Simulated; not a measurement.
**C2H5Si+ (SMILES [CH2+]C=[SiH2]): one structure at several levels**

The atoms stand at a structure displaced at random from a GFN2-xTB minimum. How far do the functionals agree with CCSD(T) there?

Computed with an electronic-structure code, Gaussian basis. Level: single points in def2-TZVPP.

Cores are frozen in the correlated methods.

### 1 The system as given

SMILES `[CH2+]C=[SiH2]`, 8 atoms, charge 1, spin multiplicity 1.

Atoms are counted from 1 here; the program's logs count them from 0.

Bond lengths: C1–C2 1.233 Å, C1–H4 0.972 Å, C1–H5 1.175 Å, C2–Si3 1.918 Å, C2–H6 1.361 Å, Si3–H7 1.544 Å, Si3–H8 1.318 Å. Angles: C2–C1–H4 128.1°, C2–C1–H5 128.5°, H4–C1–H5 102.9°, C1–C2–Si3 129.5°, C1–C2–H6 122.0°, Si3–C2–H6 108.5°, C2–Si3–H7 121.2°, C2–Si3–H8 120.9°, H7–Si3–H8 117.5°.

Coordinates:

| atom | x (Å) | y (Å) | z (Å) |
| --- | --- | --- | --- |
| C1 | -0.8190 | 0.8091 | -0.6577 |
| C2 | 0.1034 | 0.5156 | 0.1056 |
| Si3 | 0.7916 | -1.2103 | 0.5828 |
| H4 | -1.5082 | 0.2255 | -1.0182 |
| H5 | -1.1733 | 1.8759 | -1.0005 |
| H6 | 0.7983 | 1.4626 | 0.7940 |
| H7 | 1.8833 | -1.3655 | 1.6637 |
| H8 | 0.2554 | -2.3115 | 0.0968 |

### 2 CCSD(T)/def2-TZVPP

run/in.yaml reads:

```yaml
crystal:
  periodic: [false, false, false]
  atoms:
    - {symbol: C, position_ang: [-0.819000, 0.809100, -0.657700]}
    - {symbol: C, position_ang: [0.103400, 0.515600, 0.105600]}
    - {symbol: Si, position_ang: [0.791600, -1.210300, 0.582800]}
    - {symbol: H, position_ang: [-1.508200, 0.225500, -1.018200]}
    - {symbol: H, position_ang: [-1.173300, 1.875900, -1.000500]}
    - {symbol: H, position_ang: [0.798300, 1.462600, 0.794000]}
    - {symbol: H, position_ang: [1.883300, -1.365500, 1.663700]}
    - {symbol: H, position_ang: [0.255400, -2.311500, 0.096800]}
basis:
  gaussian: {orbitals: def2-TZVPP}
total_charge: 1
correlation: {method: ccsd_t}
output: {forces: true}
```

No record of the launch command was kept for these runs.

The program printed (excerpt; [...] marks lines left out):

```text
Functional definition: HF
  name "HF"
  cite "Fock, Z. Phys. 61, 126 (1930) doi:10.1007/BF01340294"
  parent pbe
[...]
1000 factors; integrals over basis functions are off by at most 8.5e-4 eV
[...]
mean field -9992.62012655 eV, -367.2220164095 hartree, gradient 7.7e-6 eV, S^2 0.000000; 0 other end points of the search recorded, 0 dependent functions left out
7 core orbitals not correlated: weight in the atoms' cores, before any rotation towards them, 1.000 or more for the frozen orbitals, at most 0.000 for the correlated occupied ones
reference -9992.62012655 eV, -367.2220164095 hartree; 8, 8 occupied and 159, 159 virtual orbitals, 1000 factors
second order -11.31314155 eV of doubles, -0.00000000 eV of singles
cycle   1  -11.89913088 eV  change   -5.9e-1 eV  update   8.1e-2
[...]
cycle  12  -12.34600078 eV  change   -2.5e-6 eV  update   2.7e-6
perturbative correction -0.52464215 eV, -0.0192802434 hartree
[...]
Total energy: -10005.49076948 eV, -367.6950038133 hartree
Atom 0 at    -0.819000     0.809100    -0.657700 Å, force    -4.435657     7.260415    -4.001588 eV/Å
Atom 1 at     0.103400     0.515600     0.105600 Å, force     9.639255    -0.433917     8.174792 eV/Å
Atom 2 at     0.791600    -1.210300     0.582800 Å, force     1.121915     5.020912     2.101122 eV/Å
Atom 3 at    -1.508200     0.225500    -1.018200 Å, force    -3.236994    -4.150767    -2.253714 eV/Å
Atom 4 at    -1.173300     1.875900    -1.000500 Å, force     1.305004    -1.598400     1.164400 eV/Å
Atom 5 at     0.798300     1.462600     0.794000 Å, force    -2.046964    -2.889360    -2.488832 eV/Å
Atom 6 at     1.883300    -1.365500     1.663700 Å, force    -0.805399     0.256019    -1.030974 eV/Å
Atom 7 at     0.255400    -2.311500     0.096800 Å, force    -1.541159    -3.464902    -1.665206 eV/Å
Dipole moment:     0.202484    -0.389236     0.131201 e Å
```

Run time: 55 s. Hardware: 4 threads, shared host; peak memory 2.9 GiB.

### 3 PBE0-D4/def2-TZVPP

Edit run/in.yaml of step 2 so:

```diff
@@ -14,3 +14,3 @@
 total_charge: 1
-correlation: {method: ccsd_t}
-output: {forces: true}
+hamiltonian: {xc: pbe0, dispersion: d4}
+output: {forces: true, orbitals: {seedname: orbitals}}
```

The log in run was not kept; the run's report gives a total energy of -10016.518973 eV.

It took 1.3 s on 4 threads, shared host; peak memory 0.32 GiB.

### 4 wB97M-V/def2-TZVPP

Edit run/in.yaml of step 3 so:

```diff
@@ -14,3 +14,3 @@
 total_charge: 1
-hamiltonian: {xc: pbe0, dispersion: d4}
-output: {forces: true, orbitals: {seedname: orbitals}}
+hamiltonian: {xc: {name: wB97M-V}}
+output: {forces: true}
```

The log in run was not kept; the run's report gives a total energy of -10020.730724 eV.

It took 3.1 s on 4 threads, shared host; peak memory 0.42 GiB.

### 5 r2SCAN-D4/def2-TZVPP

Edit run/in.yaml of step 4 so:

```diff
@@ -14,3 +14,3 @@
 total_charge: 1
-hamiltonian: {xc: {name: wB97M-V}}
+hamiltonian: {xc: r2scan, dispersion: d4}
 output: {forces: true}
```

The log in run was not kept; the run's report gives a total energy of -10020.385810 eV.

Run time: 1.5 s. Hardware: 4 threads, shared host; peak memory 0.2 GiB.

### 6 PBE-D4/def2-TZVPP

Edit run/in.yaml of step 5 so:

```diff
@@ -14,3 +14,3 @@
 total_charge: 1
-hamiltonian: {xc: r2scan, dispersion: d4}
+hamiltonian: {xc: pbe, dispersion: d4}
 output: {forces: true}
```

The log in run was not kept; the run's report gives a total energy of -10015.550837 eV.

Run time: 0.9 s. Hardware: 4 threads, shared host; peak memory 0.18 GiB.

### 7 BLYP-D4/def2-TZVPP

Edit run/in.yaml of step 6 so:

```diff
@@ -14,3 +14,3 @@
 total_charge: 1
-hamiltonian: {xc: pbe, dispersion: d4}
+hamiltonian: {xc: {name: BLYP}, dispersion: d4}
 output: {forces: true}
```

The log in run was not kept; the run's report gives a total energy of -10021.944925 eV.

It took 0.95 s on 4 threads, shared host; peak memory 0.18 GiB.

### 8 CAM-B3LYP-D4/def2-TZVPP

Edit run/in.yaml of step 7 so:

```diff
@@ -14,3 +14,3 @@
 total_charge: 1
-hamiltonian: {xc: {name: BLYP}, dispersion: d4}
+hamiltonian: {xc: {name: CAM-B3LYP}, dispersion: d4}
 output: {forces: true}
```

The program printed (excerpt; [...] marks lines left out):

```text
Functional definition: CAM-B3LYP
  name "CAM-B3LYP"
  cite "Yanai, Tew & Handy, Chem. Phys. Lett. 393, 51 (2004) doi:10.1016/j.cplett.2004.06.011"
  cite "Iikura, Tsuneda, Yanai & Hirao, J. Chem. Phys. 115, 3540 (2001) doi:10.1063/1.1383587"
  cite "Becke, Phys. Rev. A 38, 3098 (1988) doi:10.1103/PhysRevA.38.3098"
  cite "Lee, Yang & Parr, Phys. Rev. B 37, 785 (1988) doi:10.1103/PhysRevB.37.785"
  cite "Vosko, Wilk & Nusair, Can. J. Phys. 58, 1200 (1980) doi:10.1139/p80-159"
[...]
  # Exact exchange under (alpha + beta erf(omega r))/r, Becke's under what is left of 1/r.
[...]
946 factors; their error is unknown
246 factors; integrals over basis functions are off by at most 1.6e-5 eV
[...]
mean field -10021.38088859 eV, -368.2789549197 hartree, gradient 2.1e-5 eV, S^2 0.000000; 0 other end points of the search recorded, 0 dependent functions left out
[...]
reference -10021.38101079 eV, -368.2789594105 hartree; 15, 15 occupied and 159, 159 virtual orbitals, 946 factors
Total energy: -10021.47561743 eV, -368.2824361403 hartree
Atom 0 at    -0.819000     0.809100    -0.657700 Å, force    -3.621504     6.948940    -3.283080 eV/Å
Atom 1 at     0.103400     0.515600     0.105600 Å, force     8.915757    -0.272798     7.561807 eV/Å
Atom 2 at     0.791600    -1.210300     0.582800 Å, force     1.015912     5.150765     2.037478 eV/Å
Atom 3 at    -1.508200     0.225500    -1.018200 Å, force    -3.173241    -4.067952    -2.235108 eV/Å
Atom 4 at    -1.173300     1.875900    -1.000500 Å, force     1.308114    -1.655641     1.168265 eV/Å
Atom 5 at     0.798300     1.462600     0.794000 Å, force    -2.111778    -2.959849    -2.554701 eV/Å
Atom 6 at     1.883300    -1.365500     1.663700 Å, force    -0.822321     0.265486    -1.050233 eV/Å
Atom 7 at     0.255400    -2.311500     0.096800 Å, force    -1.510940    -3.408950    -1.644427 eV/Å
Dipole moment:     0.189955    -0.374170     0.123672 e Å
```

Wall time 1.5 s (4 threads, shared host); peak memory 0.36 GiB.

### 9 Side by side

| method | RMS force component (eV/Å) | RMS error against CCSD(T) (eV/Å) | angle to CCSD(T) forces (°) |
| --- | --- | --- | --- |
| CCSD(T) | 3.848 | reference | reference |
| PBE0-D4 | 3.691 | 0.253 | 3.0 |
| wB97M-V | 3.671 | 0.244 | 2.6 |
| r2SCAN-D4 | 3.678 | 0.234 | 2.5 |
| PBE-D4 | 3.686 | 0.261 | 3.1 |
| BLYP-D4 | 3.640 | 0.254 | 2.2 |
| CAM-B3LYP-D4 | 3.630 | 0.307 | 3.3 |

Energy less the free neutral atoms in their ground states at the same level (atoms from separate runs):

| method | rung | energy less atoms (kJ/mol) | from CCSD(T) (kJ/mol) |
| --- | --- | --- | --- |
| PBE-D4 | GGA | -1973.8 | -119.7 |
| BLYP-D4 | GGA | -1946.5 | -92.4 |
| r2SCAN-D4 | meta-GGA | -1931.4 | -77.3 |
| PBE0-D4 | hybrid | -1929.4 | -75.3 |
| CAM-B3LYP-D4 | range-separated hybrid | -1936.2 | -82.1 |
| wB97M-V | range-separated hybrid | -1940.8 | -86.7 |
| Hartree-Fock | wavefunction | -1279.1 | +575.0 |
| MP2 | wavefunction | -1876.3 | -22.2 |
| CCSD | wavefunction | -1820.7 | +33.4 |
| CCSD(T) | wavefunction | -1854.1 | 0 |

Cost and force error (times from a shared host):

| method | time | RMS force error (eV/Å) |
| --- | --- | --- |
| CCSD(T) | 55 s | 0 |
| PBE0-D4 | 1.3 s | 0.253 |
| wB97M-V | 3.1 s | 0.244 |
| r2SCAN-D4 | 1.5 s | 0.234 |
| PBE-D4 | 0.9 s | 0.261 |
| BLYP-D4 | 0.95 s | 0.254 |
| CAM-B3LYP-D4 | 1.5 s | 0.307 |

### 10 Results

```
                                  quantity                                                                                                value
energy less free atoms, CCSD(T)/def2-TZVPP                                                                                       -1854.1 kJ/mol
                       RMS force component                                                                 3.630 to 3.848 eV/Å over the methods
                           RMS force error  PBE0-D4 0.253, wB97M-V 0.244, r2SCAN-D4 0.234, PBE-D4 0.261, BLYP-D4 0.254, CAM-B3LYP-D4 0.307 eV/Å
                    HOMO and LUMO, PBE0-D4                                                                                  -13.80 and -9.19 eV
                             T1 diagnostic                                                                                                0.012
```

In words: Against CCSD(T) the functionals' energies less atoms differ by -119.7 to -75.3 kJ/mol, PBE-D4 by -119.7 kJ/mol. The reference is not at the basis limit: in triple zeta CCSD(T) underbinds, which counts against methods that bind more; the gaps are no ranking. The forces of r2SCAN-D4 come nearest to CCSD(T), those of CAM-B3LYP-D4 are farthest. Frozen-core CCSD(T) forces in triple zeta carry basis errors of their own, and this is one geometry, so small gaps rank nothing.
